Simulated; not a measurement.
# SiNH (singlet): one geometry, many settings at distance Si1–N2 = 1.421 Å

What do other methods and options give for SiNH (singlet) at this geometry, and how long do they take?

Method: the settings change from run to run; program: unnamed code, Gaussian basis.

19 further runs of the same task are left out: 18 that didn't finish, 1 set aside as unsound or not needed.

## Step 1: The geometry

The geometry derives from a PBE0/def2-TZVP stationary point (not a proven minimum). One bond is set to the value named and the two fragments are kept rigid.

3 atoms, charge 0, spin multiplicity 1.

Atoms are counted from 1 here; the program's logs count them from 0.

Bond lengths: Si1–N2 1.421 Å, N2–H3 1.000 Å. Angles: Si1–N2–H3 180.0°.

## Step 2: MRCISD+Q(relaxed)(4,2)/6-31G

in.yaml

```yaml
crystal:
  periodic: [false, false, false]
  atoms:
    - {symbol: Si, position_ang: [0.000000, 0.000000, 1.280539]}
    - {symbol: N, position_ang: [0.000000, 0.000000, -0.140461]}
    - {symbol: H, position_ang: [0.000000, 0.000000, -1.140077]}
basis:
  gaussian: {orbitals: 6-31G, fitting: {mean_field: def2-universal-jkfit}}
correlation: {method: fic_mrcisd_q_relaxed, electrons: outside_noble_gas, active_space: {window: {electrons: 4, orbitals: 2}}}
```

On the command line:

```bash
$ dft run in.yaml --threads 1 --pin off --events-out ev --progress --plain --max-ram 2393MiB
```

The log of the run:

```text
Functional definition: HF
  name "HF"
  cite "Fock, Z. Phys. 61, 126 (1930) doi:10.1007/BF01340294"
  parent pbe
  exchange = exact_x
  correlation = 0
223 factors; integrals over basis functions are off by at most 2.1e-2 eV
mean field evaluation 1: about -9353.0654 eV, gradient 3.8e1 eV
mean field evaluation 2: about -9353.5828 eV, gradient 3.5e1 eV
mean field evaluation 4: about -9356.3358 eV, gradient 3.4e-1 eV
mean field evaluation 8: about -9356.3367 eV, gradient 1.1e-6 eV
mean field -9356.33665959 eV, -343.8390302871 hartree, gradient 1.1e-6 eV, S^2 0.000000; 0 other end points of the search recorded, 0 dependent functions left out
reference -9356.33665959 eV, -343.8390302871 hartree; 11, 11 occupied and 13, 13 virtual orbitals, 223 factors
state -9356.33665959 eV, -343.8390302871 hartree
contracted CI cycle   1: correlation 0.00000000 eV, 0.0000000000 hartree, residual 1.72e1 eV
contracted CI cycle   2: correlation -3.99611954 eV, -0.1468546845 hartree, residual 3.51e0 eV
contracted CI cycle   3: correlation -4.28040826 eV, -0.1573021023 hartree, residual 1.21e0 eV
contracted CI cycle   4: correlation -4.31022246 eV, -0.1583977537 hartree, residual 3.99e-1 eV
contracted CI cycle   5: correlation -4.31399963 eV, -0.1585365624 hartree, residual 1.37e-1 eV
contracted CI cycle   6: correlation -4.31444224 eV, -0.1585528279 hartree, residual 3.66e-2 eV
contracted CI cycle   7: correlation -4.31447620 eV, -0.1585540760 hartree, residual 1.09e-2 eV
contracted CI cycle   8: correlation -4.31447939 eV, -0.1585541933 hartree, residual 3.54e-3 eV
contracted CI cycle   9: correlation -4.31447967 eV, -0.1585542036 hartree, residual 1.08e-3 eV
state -9356.33665959 eV, -343.8390302871 hartree; corrected -9361.02861762 eV, -344.0114565645 hartree
WARN: 2 active orbitals are nearly empty or full. The corrections depend on them more than the energy does, and are more stable in an active space without them
Total energy: -9361.02861762 eV, -344.0114565645 hartree
```

Run time: 1.7 s. Hardware: 1 thread of AMD EPYC, shared host.

From the report: 1 determinant; active occupations 2.00, 2.00. The report marks this result as in doubt.

## Step 3: CCSDT on UHF/6-31G

in.yaml

```yaml
crystal:
  periodic: [false, false, false]
  atoms:
    - {symbol: Si, position_ang: [0.000000, 0.000000, 1.280539]}
    - {symbol: N, position_ang: [0.000000, 0.000000, -0.140461]}
    - {symbol: H, position_ang: [0.000000, 0.000000, -1.140077]}
basis:
  gaussian: {orbitals: 6-31G}
magnetization: {spin_polarized: true, initial_magnetization: 0}
correlation: {method: ccsdt, electrons: outside_noble_gas}
```

The command is unchanged.

The log of the run:

```text
Functional definition: HF
  name "HF"
  cite "Fock, Z. Phys. 61, 126 (1930) doi:10.1007/BF01340294"
  parent pbe
  exchange = exact_x
  correlation = 0
503 factors; integrals over basis functions are off by at most 1.1e-7 eV
mean field evaluation 1: about -9353.0631 eV, gradient 2.7e1 eV
mean field evaluation 2: about -9353.0688 eV, gradient 2.7e1 eV
mean field evaluation 4: about -9356.3209 eV, gradient 1.3e0 eV
mean field evaluation 8: about -9356.3375 eV, gradient 6.4e-4 eV
mean field evaluation 16: about -9356.3375 eV, gradient 2.9e-6 eV
mean field evaluation 32: about -9351.5115 eV, gradient 2.9e-2 eV
mean field -9356.33751256 eV, -343.8390616333 hartree, gradient 2.9e-6 eV, S^2 0.000000; 0 other end points of the search recorded, 0 dependent functions left out
6 core orbitals not correlated: weight in the atoms' cores, before any rotation towards them, 1.000 or more for the frozen orbitals, at most 0.000 for the correlated occupied ones
reference -9356.33751256 eV, -343.8390616333 hartree; 5, 5 occupied and 13, 13 virtual orbitals, 503 factors
second order -4.45002500 eV of doubles, -0.00000000 eV of singles
cycle   1  -4.33719301 eV  change    1.1e-1 eV  update   1.1e-1
cycle   2  -4.62698280 eV  change   -2.9e-1 eV  update   5.8e-2
cycle   3  -4.81310102 eV  change   -1.9e-1 eV  update   2.2e-2
cycle   4  -4.81089448 eV  change    2.2e-3 eV  update   5.6e-3
cycle   5  -4.81074235 eV  change    1.5e-4 eV  update   2.5e-3
cycle   6  -4.81046727 eV  change    2.8e-4 eV  update   6.7e-4
cycle   7  -4.81049541 eV  change   -2.8e-5 eV  update   2.6e-4
cycle   8  -4.81057320 eV  change   -7.8e-5 eV  update   8.6e-5
cycle   9  -4.81054528 eV  change    2.8e-5 eV  update   3.0e-5
cycle  10  -4.81053558 eV  change    9.7e-6 eV  update   1.0e-5
cycle  11  -4.81053769 eV  change   -2.1e-6 eV  update   3.2e-6
cycle  12  -4.81054004 eV  change   -2.3e-6 eV  update   1.2e-6
cycle  13  -4.81053948 eV  change    5.6e-7 eV  update   3.8e-7
Total energy: -9361.14805204 eV, -344.0158456984 hartree
```

Wall time 4.2 s (1 thread of AMD EPYC, shared host).

From the report: ⟨S²⟩ of the determinant 0.000 (pure singlet: 0.00); correlation -4.8105 eV; T1 0.021; largest double amplitude 0.09.

## Step 4: CCSDT(Q)/B on RHF/def2-mTZVP

in.yaml

```yaml
crystal:
  periodic: [false, false, false]
  atoms:
    - {symbol: Si, position_ang: [0.000000, 0.000000, 1.280539]}
    - {symbol: N, position_ang: [0.000000, 0.000000, -0.140461]}
    - {symbol: H, position_ang: [0.000000, 0.000000, -1.140077]}
basis:
  gaussian: {orbitals: def2-mTZVP}
magnetization: {spin_polarized: false}
correlation: {method: ccsdt_q_b, electrons: outside_noble_gas}
```

The command is unchanged.

The log of the run:

```text
Functional definition: HF
  name "HF"
  cite "Fock, Z. Phys. 61, 126 (1930) doi:10.1007/BF01340294"
  parent pbe
  exchange = exact_x
  correlation = 0
643 factors; integrals over basis functions are off by at most 2.1e-7 eV
mean field evaluation 1: about -9355.0867 eV, gradient 4.4e1 eV
mean field evaluation 2: about -9355.0873 eV, gradient 4.4e1 eV
mean field evaluation 4: about -9359.0719 eV, gradient 2.8e0 eV
mean field evaluation 8: about -9359.1031 eV, gradient 1.1e-4 eV
mean field evaluation 16: about -9359.1026 eV, gradient 1.2e-1 eV
mean field -9359.10307446 eV, -343.9406941586 hartree, gradient 2.0e-6 eV, S^2 0.000000; 0 other end points of the search recorded, 0 dependent functions left out
6 core orbitals not correlated: weight in the atoms' cores, before any rotation towards them, 1.000 or more for the frozen orbitals, at most 0.000 for the correlated occupied ones
reference -9359.10307446 eV, -343.9406941586 hartree; 5, 5 occupied and 33, 33 virtual orbitals, 643 factors
second order -6.68578280 eV of doubles, -0.00000000 eV of singles
cycle   1  -6.75147228 eV  change   -6.6e-2 eV  update   9.8e-2
cycle   2  -7.13402913 eV  change   -3.8e-1 eV  update   5.2e-2
cycle   3  -7.39603930 eV  change   -2.6e-1 eV  update   2.5e-2
cycle   4  -7.36358683 eV  change    3.2e-2 eV  update   6.9e-3
cycle   5  -7.35629150 eV  change    7.3e-3 eV  update   3.6e-3
cycle   6  -7.36095661 eV  change   -4.7e-3 eV  update   8.8e-4
cycle   7  -7.36163544 eV  change   -6.8e-4 eV  update   3.4e-4
cycle   8  -7.36137414 eV  change    2.6e-4 eV  update   1.1e-4
cycle   9  -7.36131998 eV  change    5.4e-5 eV  update   4.2e-5
cycle  10  -7.36135251 eV  change   -3.3e-5 eV  update   1.2e-5
cycle  11  -7.36134816 eV  change    4.3e-6 eV  update   4.7e-6
cycle  12  -7.36135404 eV  change   -5.9e-6 eV  update   1.9e-6
cycle  13  -7.36135307 eV  change    9.7e-7 eV  update   7.5e-7
perturbative correction -0.02195634 eV, -0.0008068806 hartree
Total energy: -9366.48638387 eV, -344.2120257746 hartree
```

Run time: 16 s. Hardware: 1 thread of AMD EPYC, shared host.

From the report: correlation -7.3833 eV; T1 0.020; largest double amplitude 0.07.

## Step 5: MP2 on UHF/6-31G

in.yaml

```yaml
crystal:
  periodic: [false, false, false]
  atoms:
    - {symbol: Si, position_ang: [0.000000, 0.000000, 1.280539]}
    - {symbol: N, position_ang: [0.000000, 0.000000, -0.140461]}
    - {symbol: H, position_ang: [0.000000, 0.000000, -1.140077]}
basis:
  gaussian: {orbitals: 6-31G}
magnetization: {spin_polarized: true, initial_magnetization: 0}
hamiltonian: {pseudopotentials: {relativity: scalar}}
correlation: {method: mp2, electrons: outside_noble_gas}
accuracy: high
scf: {lower_state_search: off}
```

Same command.

The log of the run:

```text
Functional definition: HF
  name "HF"
  cite "Fock, Z. Phys. 61, 126 (1930) doi:10.1007/BF01340294"
  parent pbe
  exchange = exact_x
  correlation = 0
these checks for a lower state are left out or cut short: stability, starts, cluster_reference, orbital_swaps, neighbouring_geometries, increment
518 factors; integrals over basis functions are off by at most 3.6e-9 eV
mean field evaluation 1: about -9368.6558 eV, gradient 2.7e1 eV
mean field evaluation 2: about -9368.6617 eV, gradient 2.7e1 eV
mean field evaluation 4: about -9371.9106 eV, gradient 1.3e0 eV
mean field evaluation 8: about -9371.9269 eV, gradient 6.6e-4 eV
mean field -9371.92691799 eV, -344.4119617160 hartree, gradient 1.9e-8 eV, S^2 0.000000; 0 other end points of the search recorded, 0 dependent functions left out
6 core orbitals not correlated: weight in the atoms' cores, before any rotation towards them, 1.000 or more for the frozen orbitals, at most 0.000 for the correlated occupied ones
reference -9371.92691799 eV, -344.4119617160 hartree; 5, 5 occupied and 13, 13 virtual orbitals, 518 factors
second order -4.45313840 eV of doubles, -0.00000000 eV of singles
Total energy: -9376.38005639 eV, -344.5756115337 hartree
Relativity: scalar
Checks for a lower state left out: stability, starts, cluster_reference, orbital_swaps, neighbouring_geometries, increment
```

Wall time 1.2 s (1 thread of AMD EPYC, shared host).

From the report: ⟨S²⟩ of the determinant 0.000 (pure singlet: 0.00).

## Step 6: CCSDT on UHF/6-31G

in.yaml, as its differences from that of step 5:

```diff
@@ -9,5 +9,3 @@
 magnetization: {spin_polarized: true, initial_magnetization: 0}
-hamiltonian: {pseudopotentials: {relativity: scalar}}
-correlation: {method: mp2, electrons: outside_noble_gas}
-accuracy: high
-scf: {lower_state_search: off}
+correlation: {method: ccsdt, electrons: all}
+output: {forces: true}
```

Launched as before.

The log of the run:

```text
Functional definition: HF
  name "HF"
  cite "Fock, Z. Phys. 61, 126 (1930) doi:10.1007/BF01340294"
  parent pbe
  exchange = exact_x
  correlation = 0
503 factors; integrals over basis functions are off by at most 1.1e-7 eV
mean field evaluation 1: about -9353.0631 eV, gradient 2.7e1 eV
mean field evaluation 2: about -9353.0688 eV, gradient 2.7e1 eV
mean field evaluation 4: about -9356.3209 eV, gradient 1.3e0 eV
mean field evaluation 8: about -9356.3375 eV, gradient 6.4e-4 eV
mean field evaluation 16: about -9356.3375 eV, gradient 2.9e-6 eV
mean field evaluation 32: about -9351.5115 eV, gradient 2.9e-2 eV
mean field -9356.33751256 eV, -343.8390616333 hartree, gradient 2.9e-6 eV, S^2 0.000000; 0 other end points of the search recorded, 0 dependent functions left out
reference -9356.33751256 eV, -343.8390616333 hartree; 11, 11 occupied and 13, 13 virtual orbitals, 503 factors
second order -4.58428872 eV of doubles, -0.00000000 eV of singles
cycle   1  -4.46028205 eV  change    1.2e-1 eV  update   1.1e-1
cycle   2  -4.75218421 eV  change   -2.9e-1 eV  update   5.8e-2
cycle   3  -4.94027904 eV  change   -1.9e-1 eV  update   2.2e-2
cycle   4  -4.93700308 eV  change    3.3e-3 eV  update   5.6e-3
cycle   5  -4.93668319 eV  change    3.2e-4 eV  update   2.5e-3
cycle   6  -4.93642567 eV  change    2.6e-4 eV  update   6.7e-4
cycle   7  -4.93649568 eV  change   -7.0e-5 eV  update   2.6e-4
cycle   8  -4.93656888 eV  change   -7.3e-5 eV  update   8.5e-5
cycle   9  -4.93653839 eV  change    3.0e-5 eV  update   3.0e-5
cycle  10  -4.93652912 eV  change    9.3e-6 eV  update   1.0e-5
cycle  11  -4.93653088 eV  change   -1.8e-6 eV  update   3.2e-6
cycle  12  -4.93653346 eV  change   -2.6e-6 eV  update   1.2e-6
cycle  13  -4.93653292 eV  change    5.5e-7 eV  update   3.7e-7
the calculation of the forces begins
Total energy: -9361.27404548 eV, -344.0204758719 hartree
Atom 0 at     0.000000     0.000000     1.280539 Å, force    -0.000000    -0.000000    14.457289 eV/Å
Atom 1 at     0.000000     0.000000    -0.140461 Å, force     0.000000    -0.000000   -14.223887 eV/Å
Atom 2 at     0.000000     0.000000    -1.140077 Å, force     0.000000     0.000000    -0.233403 eV/Å
Dipole moment:    -0.000000    -0.000000    -0.172170 e Å
```

It took 1.8 min on 1 thread of AMD EPYC, shared host; peak memory 0.74 GiB.

From the report: ⟨S²⟩ of the determinant 0.000 (pure singlet: 0.00); correlation -4.9365 eV; T1 0.014; largest double amplitude 0.09.

## Step 7: The runs in one table

Where basis and cores are those of an earlier FCI/6-31G run (-9361.1669 eV), and the state is the same kind, the miss against it is given. † marks a result that the program doubts.

```csv
level,correlated,functions,energy (eV),from FCI (meV),time
"MRCISD+Q(relaxed)(4,2)/6-31G †",outside noble gas,24,-9361.0286,138.2,1.7 s
CCSDT on UHF/6-31G,outside noble gas,24,-9361.1481,18.8,4.2 s
CCSDT(Q)/B on RHF/def2-mTZVP,outside noble gas,44,-9366.4864,,16 s
MP2 on UHF/6-31G (relativity set),outside noble gas,24,-9376.3801,,1.2 s
CCSDT on UHF/6-31G,all,24,-9361.2740,,1.8 min
```

## Step 8: Outcome

| quantity | value |
| --- | --- |
| runs | 5 |
| quickest | MP2 on UHF/6-31G (relativity set), 1.2 s |
| slowest | CCSDT on UHF/6-31G, 1.8 min |

**Reading.** Total energies in different bases, with other cores or another treatment of relativity can't be set against each other. CCSDT on UHF/6-31G took 89 times as long as MP2 on UHF/6-31G (relativity set); the jobs differ in more than the method. Among the correlated runs with a miss given, it spans +19 to +138 meV.
